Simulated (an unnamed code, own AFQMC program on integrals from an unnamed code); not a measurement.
# AlBH (doublet): quantum Monte Carlo beside coupled cluster at distance B1–Al2 = 1.686 Å, 6-31G, part 2 of 3

unnamed code, Gaussian basis, and an in-house AFQMC program on its integrals; all values are calculated; 6-31G, frozen cores.

## (11) Full CI (quartet)

Input file in.yaml:

```yaml
crystal:
  periodic: [false, false, false]
  atoms:
    - {symbol: B, position_ang: [0.000000, -0.106827, 1.235933]}
    - {symbol: Al, position_ang: [0.000000, 0.084457, -0.439181]}
    - {symbol: H, position_ang: [0.000000, -1.115013, -1.500000]}
basis:
  gaussian: {orbitals: 6-31G}
magnetization: {spin_polarized: false, initial_magnetization: 3}
correlation: {method: fci, electrons: outside_noble_gas}
```

Started as:

```
$ dft run in.yaml --threads 1 --pin off --events-out ev --progress --plain --max-ram 16896MiB --backend cuda --devices 0, --max-vram 18GiB
```

Standard output, shortened:

```text
Functional definition: HF
  name "HF"
  cite "Fock, Z. Phys. 61, 126 (1930) doi:10.1007/BF01340294"
  parent pbe
[...]
509 factors; integrals over basis functions are off by at most 1.4e-7 eV
[...]
mean field -7263.63172376 eV, -266.9335423818 hartree, gradient 2.3e-6 eV, S^2 3.750000; 4 other end points of the search recorded, 0 dependent functions left out
[...]
6 core orbitals not correlated: weight in the atoms' cores, before any rotation towards them, 1.000 or more for the frozen orbitals, at most 0.000 for the correlated occupied ones
reference -7263.63172376 eV, -266.9335423818 hartree; 5, 2 occupied and 13, 16 virtual orbitals, 509 factors
state -7265.83320353 eV, -267.0144452711 hartree
Total energy: -7265.83320353 eV, -267.0144452711 hartree
```

Run time: 12 s. Hardware: 1 × NVIDIA H100 80GB HBM3 with 1 thread of AMD EPYC 7R13 (Zen 3), shared host; peak host memory 0.79 GiB.

From the report: 658,896 determinants, symmetry A''.

## (12) CCSDT(Q) on UHF

in.yaml: that of step 11 with these lines changed.

```diff
@@ -8,3 +8,3 @@
   gaussian: {orbitals: 6-31G}
-magnetization: {spin_polarized: false, initial_magnetization: 3}
-correlation: {method: fci, electrons: outside_noble_gas}
+magnetization: {spin_polarized: true, initial_magnetization: 1}
+correlation: {method: ccsdt_q, electrons: outside_noble_gas}
```

The command is unchanged.

Standard output, shortened:

```text
Functional definition: HF
  name "HF"
  cite "Fock, Z. Phys. 61, 126 (1930) doi:10.1007/BF01340294"
  parent pbe
[...]
509 factors; integrals over basis functions are off by at most 1.4e-7 eV
[...]
mean field -7263.29332681 eV, -266.9211065232 hartree, gradient 2.2e-6 eV, S^2 1.695090; 27 other end points of the search recorded, 0 dependent functions left out
determinant -7263.29332681 eV, -266.9211065232 hartree, with singles and doubles -7265.39202643 eV, -266.9982323118 hartree
[...]
second order -1.45429336 eV of doubles, -0.00000000 eV of singles
cycle   1  -1.85898652 eV  change   -4.0e-1 eV  update   8.0e-2
[...]
cycle  14  -2.79389089 eV  change   -1.5e-7 eV  update   1.1e-7
perturbative correction -0.09206535 eV, -0.0033833391 hartree
WARN: the results are in doubt because among natural orbitals full CI differs from the method by +0.449 eV
Total energy: -7265.85674388 eV, -267.0153103629 hartree
In doubt: among natural orbitals full CI differs from the method by +0.449 eV
```

Wall time 32 s (1 × NVIDIA H100 80GB HBM3 with 1 thread of AMD EPYC 7R13 (Zen 3), shared host); peak host memory 0.84 GiB.

From the report: ⟨S²⟩ of the determinant 1.708 (pure doublet: 0.75); correlation -2.8860 eV; T1 0.107; largest double amplitude 0.77. The determinant is far from a pure spin state, so its energy mixes those of several spin states (harmless only where they are near-degenerate, as at dissociation). Mind the lines of doubt at the end of the log.

## (13) CCSDTQ on UHF

in.yaml: that of step 12 with these lines changed.

```diff
@@ -9,2 +9,2 @@
 magnetization: {spin_polarized: true, initial_magnetization: 1}
-correlation: {method: ccsdt_q, electrons: outside_noble_gas}
+correlation: {method: ccsdtq, electrons: outside_noble_gas}
```

The command is unchanged.

Standard output, shortened:

```text
Functional definition: HF
  name "HF"
  cite "Fock, Z. Phys. 61, 126 (1930) doi:10.1007/BF01340294"
  parent pbe
[...]
509 factors; integrals over basis functions are off by at most 1.4e-7 eV
[...]
mean field -7263.29332681 eV, -266.9211065232 hartree, gradient 2.2e-6 eV, S^2 1.695090; 27 other end points of the search recorded, 0 dependent functions left out
determinant -7263.29332681 eV, -266.9211065232 hartree, with singles and doubles -7265.39202643 eV, -266.9982323118 hartree
[...]
reference -7262.97078764 eV, -266.9092534272 hartree; 4, 3 occupied and 14, 15 virtual orbitals, 509 factors
second order -1.45429336 eV of doubles, -0.00000000 eV of singles
cycle   1  -1.85898724 eV  change   -4.0e-1 eV  update   8.0e-2
[...]
cycle  54  -2.85832124 eV  change   -3.0e-7 eV  update   2.6e-7
WARN: the results are in doubt because among natural orbitals full CI differs from the method by +0.447 eV
Total energy: -7265.82910887 eV, -267.0142947951 hartree
In doubt: among natural orbitals full CI differs from the method by +0.447 eV
```

It took 30 s on 1 × NVIDIA H100 80GB HBM3 with 1 thread of AMD EPYC 7R13 (Zen 3), shared host; peak host memory 0.86 GiB.

From the report: ⟨S²⟩ of the determinant 1.708 (pure doublet: 0.75); correlation -2.8583 eV; T1 0.126; largest double amplitude 0.92. The determinant is far from a pure spin state, so its energy mixes those of several spin states (harmless only where they are near-degenerate, as at dissociation). The program marks this result as in doubt; its last lines say why.

## (14) Phaseless AFQMC, CISD trial on UHF

It reads the integrals that the CCSD(T) run on this determinant wrote.

Started as:

```
$ afqmc ham --method phaseless --trial cisd --walkers 4000 --populations 20 --least-time 60 --time-step 0.005 --steps-per-block 50 --equilibration-blocks 28 --max-blocks 4000 --target-error 0.00016 --factor-cut 1e-05 --start spin_pure --seed 6922 --release-times 0.24,0.51,0.99,1.62,2.4 --release-step 0.03 --release-every 3 --taylor-order 6
```

Standard output:

```text
orbitals 18  electrons 4 3  factors 113 of 296
reference energy -266.90924773 Eh
CCSD correlation -0.08839183 Eh in 27 cycles, weight of the determinant in the CISD state 0.7658
energy of the start -266.996986 Eh
 block  time / (1/Eh)  mean weight  energy / Eh
     1     0.250  0.9999  -266.995706
     2     0.500  0.9999  -266.995280
     3     0.750  1.0000  -266.995247
     4     1.000  1.0000  -266.995453
     5     1.250  1.0000  -266.995651
     6     1.500  1.0001  -266.995929
     7     1.750  1.0000  -266.996253
     8     2.000  1.0000  -266.996501
     9     2.250  0.9998  -266.996642
    10     2.500  1.0000  -266.996974
    11     2.750  1.0000  -266.997017
    12     3.000  1.0001  -266.996867
    13     3.250  1.0001  -266.997038
    14     3.500  1.0002  -266.997316
    15     3.750  1.0001  -266.997636
    16     4.000  0.9999  -266.997765
    17     4.250  0.9999  -266.997577
    18     4.500  0.9999  -266.997890
    19     4.750  1.0000  -266.997931
    20     5.000  0.9999  -266.997526
    21     5.250  1.0000  -266.997830
    22     5.500  1.0001  -266.997809
    23     5.750  0.9999  -266.997660
    24     6.000  1.0001  -266.998012
    25     6.250  0.9998  -266.997836
    26     6.500  1.0001  -266.997890
    27     6.750  1.0000  -266.997934
    28     7.000  1.0002  -266.997736
    29     7.250  1.0000  -266.997916
    30     7.500  1.0000  -266.998121
    31     7.750  1.0000  -266.997964
    32     8.000  1.0000  -266.998088
    33     8.250  1.0002  -266.998032
    34     8.500  1.0000  -266.998204
    35     8.750  1.0002  -266.998354
    36     9.000  1.0002  -266.998323
    37     9.250  1.0000  -266.998288
    38     9.500  0.9999  -266.997849
    39     9.750  1.0000  -266.998182
    40    10.000  1.0000  -266.998148
    41    10.250  1.0000  -266.998234
    42    10.500  1.0002  -266.997641
    43    10.750  1.0000  -266.997786
    44    11.000  0.9998  -266.997975
    45    11.250  0.9999  -266.998069
    46    11.500  0.9999  -266.998257
    47    11.750  1.0001  -266.998314
    48    12.000  1.0000  -266.998267
    49    12.250  1.0000  -266.997918
    50    12.500  1.0000  -266.997583
    51    12.750  1.0002  -266.997687
    52    13.000  1.0000  -266.997675
    53    13.250  0.9997  -266.997363
    54    13.500  1.0000  -266.997509
    55    13.750  1.0001  -266.997426
    56    14.000  0.9999  -266.997337
    57    14.250  1.0000  -266.997841
    58    14.500  0.9999  -266.997726
    59    14.750  1.0001  -266.997997
    60    15.000  1.0000  -266.998219
    61    15.250  0.9999  -266.997899
    62    15.500  1.0000  -266.998126
    63    15.750  1.0001  -266.998497
    64    16.000  1.0000  -266.997649
    65    16.250  1.0000  -266.997879
    66    16.500  1.0001  -266.997883
    67    16.750  0.9999  -266.997959
    68    17.000  1.0000  -266.998545
    69    17.250  1.0000  -266.998489
    70    17.500  1.0001  -266.998354
    71    17.750  0.9999  -266.997456
    72    18.000  0.9998  -266.997941
    73    18.250  1.0000  -266.997561
    74    18.500  1.0001  -266.997578
    75    18.750  0.9999  -266.997657
    76    19.000  0.9998  -266.997597
    77    19.250  0.9998  -266.996923
    78    19.500  1.0000  -266.997064
error from the spread of 20 populations
released: time / (1/Eh)  energy / Eh  error  mean overlap
  0.24  -266.998072  0.000116  0.9991
  0.51  -266.998103  0.000087  0.9999
  0.99  -266.992358  0.005679  1.0014
  1.62  -266.998353  0.000128  0.9999
  2.40  -266.998409  0.000115  1.0003
energy -266.997907 +/- 0.000114 Eh
```

Energy -7265.3832 ± 0.0031 eV. Caveats: constraint bias not in the error; large difference.

## (15) Free-projection AFQMC, CISD trial on UHF (settings varied)

It reads the integrals that the CCSD(T) run on this determinant wrote.

Started as:

```
$ afqmc ham --method free --trial cisd --walkers 20 --time-step 0.01 --max-blocks 60 --target-error 0.00064 --factor-cut 1e-05 --seed 1961 --times 0.0,0.4,0.8,1.6,2.4 --taylor-order 6
```

Standard output:

```text
orbitals 18  electrons 4 3  factors 113 of 296
reference energy -266.90924773 Eh
CCSD correlation -0.08839183 Eh in 27 cycles, weight of the determinant in the CISD state 0.7658
repeat  energy at the last time / Eh  error
    10  -267.005819  0.000818
    20  -267.006424  0.000735
    30  -267.005834  0.000680
    40  -267.005814  0.000515
time / (1/Eh)  energy / Eh  error  mean overlap
  0.00  -266.997706  0.000256  1.3079
  0.40  -267.000808  0.000301  1.3024
  0.80  -267.002273  0.000317  1.3184
  1.60  -267.004686  0.000512  1.3184
  2.40  -267.005988  0.000532  1.3074
energy -267.005988 +/- 0.000532 Eh
```

Hardware: 1 × NVIDIA H100 80GB HBM3 with 2 threads of AMD EPYC 7R13 (Zen 3), shared host.

Energy -7265.6031 ± 0.0145 eV. Caveats: remainder of the start not in the error; start is not spin pure; large difference.

## (16) Phaseless AFQMC, single-determinant trial on UHF (settings varied)

It reads the integrals that the CCSD(T) run on this determinant wrote.

Started as:

```
$ afqmc ham --method phaseless --trial hf --walkers 160 --populations 1 --least-time 40 --time-step 0.02 --steps-per-block 25 --equilibration-blocks 12 --max-blocks 80 --target-error 0.00064 --factor-cut 0.03 --start spin_pure --seed 8941 --taylor-order 8
```

Standard output:

```text
orbitals 18  electrons 4 3  factors 33 of 296
reference energy -266.90924773 Eh
CCSD correlation -0.08684890 Eh in 25 cycles, weight of the determinant in the CISD state 0.7859
energy of the start -266.909295 Eh
 block  time / (1/Eh)  mean weight  energy / Eh
     1     0.500  1.0041  -266.943373
     2     1.000  1.0027  -266.961772
     3     1.500  0.9995  -266.972817
     4     2.000  1.0039  -266.984104
     5     2.500  1.0012  -266.988463
     6     3.000  0.9990  -266.987969
     7     3.500  1.0039  -266.997054
     8     4.000  1.0000  -266.998514
     9     4.500  0.9977  -266.995798
    10     5.000  0.9944  -266.989040
    11     5.500  1.0021  -266.987594
    13     6.500  0.9957  -266.987126
    15     7.500  0.9987  -266.983909
    17     8.500  1.0023  -266.991710
    19     9.500  1.0001  -266.991891
    21    10.500  0.9988  -266.998943
    23    11.500  0.9941  -267.013408
    25    12.500  1.0014  -267.005296
    27    13.500  0.9997  -266.995451
    29    14.500  0.9984  -266.983212
    31    15.500  1.0017  -266.984850
    33    16.500  0.9985  -266.975876
    35    17.500  1.0034  -266.991985
    37    18.500  0.9980  -266.997093
    39    19.500  0.9953  -266.983939
    41    20.500  1.0001  -266.993584
    43    21.500  1.0017  -266.985819
    45    22.500  0.9951  -266.984879
    47    23.500  1.0040  -266.989503
    49    24.500  0.9993  -266.988667
    51    25.500  1.0043  -266.990624
    53    26.500  0.9966  -266.993522
    55    27.500  1.0031  -266.994100
    57    28.500  0.9995  -266.986348
    59    29.500  1.0003  -266.992637
    61    30.500  1.0019  -266.988866
    63    31.500  1.0060  -266.993325
    65    32.500  1.0019  -266.983769
    67    33.500  1.0004  -266.984038
    69    34.500  1.0050  -266.983144
    71    35.500  0.9965  -266.988160
    73    36.500  0.9927  -266.991895
    75    37.500  1.0010  -266.985313
    77    38.500  0.9883  -266.982564
    79    39.500  1.0035  -266.987605
    81    40.500  1.0039  -266.980937
    83    41.500  1.0025  -266.983985
    85    42.500  1.0059  -266.981660
    87    43.500  1.0000  -266.984740
    89    44.500  0.9966  -266.984354
    91    45.500  1.0010  -266.992351
blocks merged  error / Eh  count
     1  0.000797  80
     2  0.001016  40
     4  0.001304  20
     8  0.001774  10
energy -266.989135 +/- 0.001304 Eh
```

Energy -7265.1445 ± 0.0355 eV. The run doesn't count as converged. Caveats: constraint bias not in the error; error not settled; error above the target; large difference. The error still grows with block length (0.0277 to 0.0483 eV), so the bar may be too small.

(Part 2 of 3 ends here.)
